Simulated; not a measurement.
**Where PBE misses the formation enthalpy: 17 values for a set of intermetallic compounds**

PBE (unnamed code) was set against 17 reference values (L1₂ (Cu3Au-type) Al3Sc, CsCl-type AuZn (cubic form, which distorts at low temperature), CsCl-type CoAl, L1₂ (Cu3Au-type) Cu3Au, L1₀ (CuAu-type) CuAu, CsCl-type CuZn, CsCl-type FeAl, L1₀ (CuAu-type) FePt, antifluorite Mg2Ge, A15 Nb3Sn (cubic form, which distorts at low temperature), L1₂ (Cu3Au-type) Ni3Al, CsCl-type NiAl, CsCl-type RuAl, TiAl3 (I4/mmm, No. 139), L1₀ (CuAu-type) TiAl, CsCl-type TiCo, ZrAl3 (I4/mmm, No. 139)), measured values at room or unstated temperature, uncorrected unless marked, so that the deviations hold thermal and zero-point effects besides the level's error. Its mean deviation is +0.008 eV/atom and its mean absolute deviation 0.030 eV/atom (median 0.026 eV/atom); 15 of 17 lie within 0.05 eV/atom, and the value is above the reference in 9 of 17 cases.

All rows, largest deviation first (by eV/atom; values in eV/atom; a dash: no usable value at that level):

```json
[
 {"solid": "antifluorite Mg2Ge", "reference": "-0.398", "PBE": "-0.276", "PBE deviation (eV/atom)": "+0.122", "in %": "+31", "HSE06": "-0.323", "r²SCAN": "–", "r²SCAN+rVV10": "–"},
 {"solid": "CsCl-type CoAl", "reference": "-0.537", "PBE": "-0.591", "PBE deviation (eV/atom)": "-0.055", "in %": "-10", "HSE06": "–", "r²SCAN": "-0.542", "r²SCAN+rVV10": "-0.537"},
 {"solid": "CsCl-type TiCo", "reference": "-0.428", "PBE": "-0.381", "PBE deviation (eV/atom)": "+0.047", "in %": "+11", "HSE06": "-0.097", "r²SCAN": "-0.271", "r²SCAN+rVV10": "-0.275"},
 {"solid": "L1₀ (CuAu-type) CuAu", "reference": "-0.093", "PBE": "-0.052", "PBE deviation (eV/atom)": "+0.041", "in %": "+44", "HSE06": "-0.094", "r²SCAN": "-0.054", "r²SCAN+rVV10": "-0.053"},
 {"solid": "CsCl-type FeAl", "reference": "-0.260", "PBE": "-0.300", "PBE deviation (eV/atom)": "-0.040", "in %": "-15", "HSE06": "–", "r²SCAN": "–", "r²SCAN+rVV10": "–"},
 {"solid": "CsCl-type CuZn", "reference": "-0.124", "PBE": "-0.091", "PBE deviation (eV/atom)": "+0.033", "in %": "+27", "HSE06": "-0.135", "r²SCAN": "-0.108", "r²SCAN+rVV10": "-0.112"},
 {"solid": "L1₂ (Cu3Au-type) Cu3Au", "reference": "-0.074", "PBE": "-0.041", "PBE deviation (eV/atom)": "+0.033", "in %": "+45", "HSE06": "-0.080", "r²SCAN": "–", "r²SCAN+rVV10": "–"},
 {"solid": "A15 Nb3Sn (cubic form, which distorts at low temperature)", "reference": "-0.158", "PBE": "-0.185", "PBE deviation (eV/atom)": "-0.028", "in %": "-18", "HSE06": "–", "r²SCAN": "-0.260", "r²SCAN+rVV10": "-0.269"},
 {"solid": "L1₀ (CuAu-type) TiAl", "reference": "-0.38", "PBE": "-0.406", "PBE deviation (eV/atom)": "-0.026", "in %": "-7", "HSE06": "-0.451", "r²SCAN": "-0.453", "r²SCAN+rVV10": "-0.452"},
 {"solid": "CsCl-type AuZn (cubic form, which distorts at low temperature)", "reference": "-0.235", "PBE": "-0.213", "PBE deviation (eV/atom)": "+0.022", "in %": "+9", "HSE06": "-0.259", "r²SCAN": "-0.220", "r²SCAN+rVV10": "-0.221"},
 {"solid": "TiAl3 (I4/mmm, No. 139)", "reference": "-0.379", "PBE": "-0.398", "PBE deviation (eV/atom)": "-0.019", "in %": "-5", "HSE06": "–", "r²SCAN": "-0.436", "r²SCAN+rVV10": "-0.436"},
 {"solid": "CsCl-type NiAl", "reference": "-0.640", "PBE": "-0.654", "PBE deviation (eV/atom)": "-0.014", "in %": "-2", "HSE06": "–", "r²SCAN": "-0.676", "r²SCAN+rVV10": "-0.669"},
 {"solid": "ZrAl3 (I4/mmm, No. 139)", "reference": "-0.502", "PBE": "-0.489", "PBE deviation (eV/atom)": "+0.012", "in %": "+2", "HSE06": "-0.562", "r²SCAN": "–", "r²SCAN+rVV10": "–"},
 {"solid": "L1₀ (CuAu-type) FePt", "reference": "-0.238", "PBE": "-0.229", "PBE deviation (eV/atom)": "+0.010", "in %": "+4", "HSE06": "-0.531", "r²SCAN": "-0.340", "r²SCAN+rVV10": "-0.332"},
 {"solid": "L1₂ (Cu3Au-type) Ni3Al", "reference": "-0.420", "PBE": "-0.429", "PBE deviation (eV/atom)": "-0.009", "in %": "-2", "HSE06": "-0.472", "r²SCAN": "-0.424", "r²SCAN+rVV10": "-0.420"},
 {"solid": "CsCl-type RuAl", "reference": "-0.644", "PBE": "-0.639", "PBE deviation (eV/atom)": "+0.005", "in %": "+1", "HSE06": "–", "r²SCAN": "-0.714", "r²SCAN+rVV10": "-0.698"},
 {"solid": "L1₂ (Cu3Au-type) Al3Sc", "reference": "-0.451", "PBE": "-0.454", "PBE deviation (eV/atom)": "-0.003", "in %": "-1", "HSE06": "-0.494", "r²SCAN": "-0.491", "r²SCAN+rVV10": "-0.495"}
]
```

Spin–orbit coupling is left out, also for the solids with elements from indium on (CsCl-type AuZn, L1₂ (Cu3Au-type) Cu3Au, L1₀ (CuAu-type) CuAu, L1₀ (CuAu-type) FePt, A15 Nb3Sn); its size isn't shown.

Exact exchange on metals is sensitive to the k mesh. Formation is from the elements' reference phases, gases as molecules.

Differences are worked out from unrounded values.

Programs: unnamed code.

Run without spin polarisation: CsCl-type NiAl (PBE, r²SCAN alone), TiAl3, ZrAl3, L1₀ (CuAu-type) CuAu (r²SCAN+rVV10 alone), A15 Nb3Sn (r²SCAN+rVV10 alone), L1₀ (CuAu-type) TiAl (r²SCAN+rVV10 alone). Meta-GGAs and exact exchange favour moments, which can bear on CsCl-type CoAl, CsCl-type TiCo, CsCl-type FeAl, L1₀ (CuAu-type) TiAl, CsCl-type NiAl, L1₀ (CuAu-type) FePt, L1₂ (Cu3Au-type) Ni3Al, L1₂ (Cu3Au-type) Al3Sc.

Density-functional runs with spin start from parallel moments for L1₀ (CuAu-type) FePt, parallel moments for L1₂ (Cu3Au-type) Ni3Al, parallel moments for CsCl-type CoAl. CsCl-type FeAl holds no moments in the PBE result, though PBE's own ground state for it is ferromagnetic, so its PBE value is that of a non-magnetic state.

The solid named is at each level's own relaxed cell; a reference phase can be a single point on another level's cell. Caveats: exact exchange on metals is sensitive to the k mesh and can open a false gap (HSE06: CsCl-type TiCo, L1₀ (CuAu-type) CuAu, CsCl-type CuZn, L1₂ (Cu3Au-type) Cu3Au and 3 more); symmetry holds this phase in the static calculation, where it need not be a minimum (PBE: CsCl-type AuZn, A15 Nb3Sn; r²SCAN: A15 Nb3Sn, CsCl-type AuZn; r²SCAN+rVV10: A15 Nb3Sn, CsCl-type AuZn; HSE06: CsCl-type AuZn); the magnetic order was assumed, not searched for or taken from measurement (r²SCAN: CsCl-type CoAl); the run warned that the count of filled bands differs between k points (HSE06: antifluorite Mg2Ge, CsCl-type TiCo, L1₀ (CuAu-type) CuAu, CsCl-type CuZn, L1₂ (Cu3Au-type) Cu3Au and 3 more). The unnamed code's density-functional and Hartree–Fock values are scalar-relativistic unless marked +SOC, with PAW data made under PBE.

Not in this set, of the intermetallic compounds with a reference value in our tables and a result at some level: 144 for no value at PBE (not run, a failed fit, an unstable or unbound cell, or a value held back for tests); 67 for a reference of another kind, counted apart; 6 for a run that ended without the magnetic order (PBE); 2 for a run that failed a test (PBE). These can be a level's best or worst cases. At least 23 more with a reference value are held back for tests. Solids without a released value at any level aren't counted. Sums of energies from LAMMPS, tight-binding programs and other DFT programs aren't taken. Layered and molecular crystals are counted apart.

References as tabulated in Wang et al. (2021), doi:10.1038/s41598-021-94550-5; Nepal et al. (2019), arXiv:1905.09348; Nepal et al. (2020), arXiv:2007.11150; Zope and Mishin (2003), arXiv:cond-mat/0306298.
